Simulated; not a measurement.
# H2S (triplet): correlated methods under varied settings at distance H1–H2 along a hydrogen transfer = 0.821 Å

What do other methods and options give for H2S (triplet) at this geometry, and how long do they take?

Method: the settings change from run to run; program: unnamed code, Gaussian basis.

7 further runs of the same task are left out: 7 that didn't finish.

### Step 1. The system

The geometry derives from fragments relaxed apart (PBE0/def2-TZVP) and kept rigid, so it is no stationary point. A hydrogen atom is moved between rigid fragments.

3 atoms, charge 0, spin multiplicity 3.

Atoms are counted from 1 here; the program's logs count them from 0.

Bond lengths: H1–H2 0.821 Å, H2–S3 1.571 Å. Angles: H1–H2–S3 180.0°.

### Step 2. MRCISD+Q(2,3)/6-31G*

Input file in.yaml:

```yaml
crystal:
  periodic: [false, false, false]
  atoms:
    - {symbol: H, position_ang: [0.000000, 0.000000, -1.071000]}
    - {symbol: H, position_ang: [0.000000, 0.000000, -0.250000]}
    - {symbol: S, position_ang: [0.000000, 0.000000, 1.321000]}
basis:
  gaussian: {orbitals: "6-31G*"}
magnetization: {spin_polarized: false, initial_magnetization: 2}
correlation: {method: fic_mrcisd_q, electrons: outside_noble_gas, active_space: {window: {electrons: 2, orbitals: 3}}}
```

Run with:

```console
> dft run in.yaml --threads 1 --pin off --events-out ev --progress --plain --max-ram 2393MiB
```

What it wrote, cut to the lines that bear on the results:

```text
Functional definition: HF
  name "HF"
  cite "Fock, Z. Phys. 61, 126 (1930) doi:10.1007/BF01340294"
  parent pbe
[...]
230 factors; integrals over basis functions are off by at most 7.8e-4 eV
[...]
mean field -10845.01872325 eV, -398.5470870616 hartree, gradient 7.6e-6 eV, S^2 2.000000; 8 other end points of the search recorded, 0 dependent functions left out
reference -10845.01872325 eV, -398.5470870616 hartree; 10, 8 occupied and 13, 15 virtual orbitals, 230 factors
state -10845.01872325 eV, -398.5470870616 hartree
contracted CI cycle   1: correlation 0.00000000 eV, 0.0000000000 hartree, residual 1.45e1 eV
contracted CI cycle   2: correlation -3.44426700 eV, -0.1265744775 hartree, residual 1.95e0 eV
contracted CI cycle   3: correlation -3.52265065 eV, -0.1294550235 hartree, residual 4.71e-1 eV
contracted CI cycle   4: correlation -3.52721861 eV, -0.1296228929 hartree, residual 1.07e-1 eV
contracted CI cycle   5: correlation -3.52753685 eV, -0.1296345882 hartree, residual 3.44e-2 eV
contracted CI cycle   6: correlation -3.52756794 eV, -0.1296357309 hartree, residual 1.10e-2 eV
contracted CI cycle   7: correlation -3.52757042 eV, -0.1296358219 hartree, residual 2.93e-3 eV
contracted CI cycle   8: correlation -3.52757059 eV, -0.1296358282 hartree, residual 8.18e-4 eV
state -10845.01872325 eV, -398.5470870616 hartree; corrected -10848.78761541 eV, -398.6855912939 hartree
WARN: 1 active orbitals are nearly empty or full. The corrections depend on them more than the energy does, and are more stable in an active space without them
Total energy: -10848.78761541 eV, -398.6855912939 hartree
```

It took 0.54 s on 1 thread of Intel Xeon Platinum 8488C, shared host.

From the report: 4 determinants; active occupations 1.00, 1.00, 0.00. The report marks this result as in doubt.

### Step 3. NEVPT2(6,5)/6-31G

Input file in.yaml:

```yaml
crystal:
  periodic: [false, false, false]
  atoms:
    - {symbol: H, position_ang: [0.000000, 0.000000, -1.071000]}
    - {symbol: H, position_ang: [0.000000, 0.000000, -0.250000]}
    - {symbol: S, position_ang: [0.000000, 0.000000, 1.321000]}
basis:
  gaussian: {orbitals: 6-31G}
magnetization: {spin_polarized: false, initial_magnetization: 2}
correlation: {method: sc_nevpt2, electrons: all, active_space: {window: {electrons: 6, orbitals: 5}, states: [{multiplicity: 3, weights: [0.5, 1]}]}}
```

The command is unchanged.

What it wrote, cut to the lines that bear on the results:

```text
Functional definition: HF
  name "HF"
  cite "Fock, Z. Phys. 61, 126 (1930) doi:10.1007/BF01340294"
  parent pbe
[...]
322 factors; integrals over basis functions are off by at most 1.3e-7 eV
[...]
mean field -10844.86404452 eV, -398.5414027231 hartree, gradient 2.4e-6 eV, S^2 2.000000; 9 other end points of the search recorded, 0 dependent functions left out
reference -10844.86404452 eV, -398.5414027231 hartree; 10, 8 occupied and 7, 9 virtual orbitals, 322 factors
state -10845.49820874 eV, -398.5647078283 hartree
state -10845.49820874 eV, -398.5647078283 hartree
state -10845.49820874 eV, -398.5647078283 hartree; corrected -10846.30113980 eV, -398.5942150007 hartree
state -10845.49820874 eV, -398.5647078283 hartree; corrected -10846.30113980 eV, -398.5942150007 hartree
an earlier search ended where averaged states of different weights were degenerate, so these states were given the mean of their weights and the orbitals were optimised with it
Total energy: -10846.30113980 eV, -398.5942150007 hartree
```

Wall time 0.33 s (1 thread of Intel Xeon Platinum 8488C, shared host).

From the report: 24 determinants; active occupations (of the averaged states) 1.97, 1.50, 1.50, 1.00, 0.03.

### Step 4. BCCD(T) on ROHF/6-31G

Edit in.yaml of step 3 so:

```diff
@@ -9,2 +9,2 @@
 magnetization: {spin_polarized: false, initial_magnetization: 2}
-correlation: {method: sc_nevpt2, electrons: all, active_space: {window: {electrons: 6, orbitals: 5}, states: [{multiplicity: 3, weights: [0.5, 1]}]}}
+correlation: {method: bccd_t, electrons: valence}
```

Same command.

What it wrote, cut to the lines that bear on the results:

```text
Functional definition: HF
  name "HF"
  cite "Fock, Z. Phys. 61, 126 (1930) doi:10.1007/BF01340294"
  parent pbe
[...]
204 factors; integrals over basis functions are off by at most 8.1e-4 eV
[...]
mean field -10844.86397910 eV, -398.5414003190 hartree, gradient 2.9e-6 eV, S^2 2.000000; 9 other end points of the search recorded, 0 dependent functions left out
[...]
determinant -10844.86397910 eV, -398.5414003190 hartree, with singles and doubles -10846.47902316 eV, -398.6007520938 hartree
determinant -10843.86933378 eV, -398.5048477780 hartree, with singles and doubles -10845.23010804 eV, -398.5548553096 hartree
5 core orbitals not correlated: weight in the atoms' cores, before any rotation towards them, 1.000 or more for the frozen orbitals, at most 0.000 for the correlated occupied ones
reference -10844.86397910 eV, -398.5414003190 hartree; 5, 3 occupied and 7, 9 virtual orbitals, 204 factors
second order -1.13619425 eV of doubles, -0.07088185 eV of singles
cycle   1  -1.61742844 eV  change   -2.4e-3 eV  update   4.5e-3
[...]
cycle   8  -1.61408255 eV  change   -2.7e-6 eV  update   1.9e-6
perturbative correction -0.01351204 eV, -0.0004965582 hartree
Total energy: -10846.49157369 eV, -398.6012133171 hartree
```

It took 0.42 s on 1 thread of Intel Xeon Platinum 8488C, shared host.

From the report: correlation -1.6276 eV; largest double amplitude 0.07.

### Step 5. CCSD on UHF/cc-pVDZ

Input file in.yaml:

```yaml
crystal:
  periodic: [false, false, false]
  atoms:
    - {symbol: H, position_ang: [0.000000, 0.000000, -1.071000]}
    - {symbol: H, position_ang: [0.000000, 0.000000, -0.250000]}
    - {symbol: S, position_ang: [0.000000, 0.000000, 1.321000]}
basis:
  gaussian: {orbitals: cc-pVDZ}
magnetization: {spin_polarized: true, initial_magnetization: 2}
correlation: {method: ccsd, electrons: valence}
```

Launched as before.

What it wrote, cut to the lines that bear on the results:

```text
Functional definition: HF
  name "HF"
  cite "Fock, Z. Phys. 61, 126 (1930) doi:10.1007/BF01340294"
  parent pbe
[...]
278 factors; integrals over basis functions are off by at most 1.1e-3 eV
[...]
mean field -10845.94591597 eV, -398.5811607655 hartree, gradient 3.2e-6 eV, S^2 2.028962; 8 other end points of the search recorded, 0 dependent functions left out
determinant -10845.94591597 eV, -398.5811607655 hartree, with singles and doubles -10849.96102426 eV, -398.7287132740 hartree
determinant -10844.86443073 eV, -398.5414169161 hartree, with singles and doubles -10848.86895760 eV, -398.6885805642 hartree
5 core orbitals not correlated: weight in the atoms' cores, before any rotation towards them, 1.000 or more for the frozen orbitals, at most 0.000 for the correlated occupied ones
reference -10845.94591597 eV, -398.5811607655 hartree; 5, 3 occupied and 18, 20 virtual orbitals, 278 factors
second order -3.29799879 eV of doubles, -0.00000000 eV of singles
cycle   1  -4.01511555 eV  change   -7.2e-6 eV  update   1.1e-4
[...]
cycle   4  -4.01510152 eV  change   -3.6e-8 eV  update   5.8e-6
Total energy: -10849.96101749 eV, -398.7287130249 hartree
```

Run time: 0.51 s. Hardware: 1 thread of Intel Xeon Platinum 8488C, shared host.

From the report: ⟨S²⟩ of the determinant 2.029 (pure triplet: 2.00); correlation -4.0151 eV; T1 0.012; largest double amplitude 0.06.

### Step 6. All runs side by side

Where basis and cores are those of an earlier FCI/6-31G run (-10846.4959 eV), and the state is the same kind, the miss against it is given. † marks a result that the program doubts.

```tsv
level	correlated	functions	energy (eV)	from FCI (meV)	time
MRCISD+Q(2,3)/6-31G* †	outside noble gas	23	-10848.7876		0.54 s
NEVPT2(6,5)/6-31G (mean of several states)	all	17	-10846.3011		0.33 s
BCCD(T) on ROHF/6-31G	valence	17	-10846.4916	4.3	0.42 s
CCSD on UHF/cc-pVDZ	valence	28	-10849.9610		0.51 s
```

### Step 7. What came out

```
quantity                                               value
    runs                                                   4
quickest  NEVPT2(6,5)/6-31G (mean of several states), 0.33 s
 slowest                      MRCISD+Q(2,3)/6-31G* †, 0.54 s
```

Total energies in different bases, with other cores or another treatment of relativity can't be set against each other. The times lie within a factor of two.
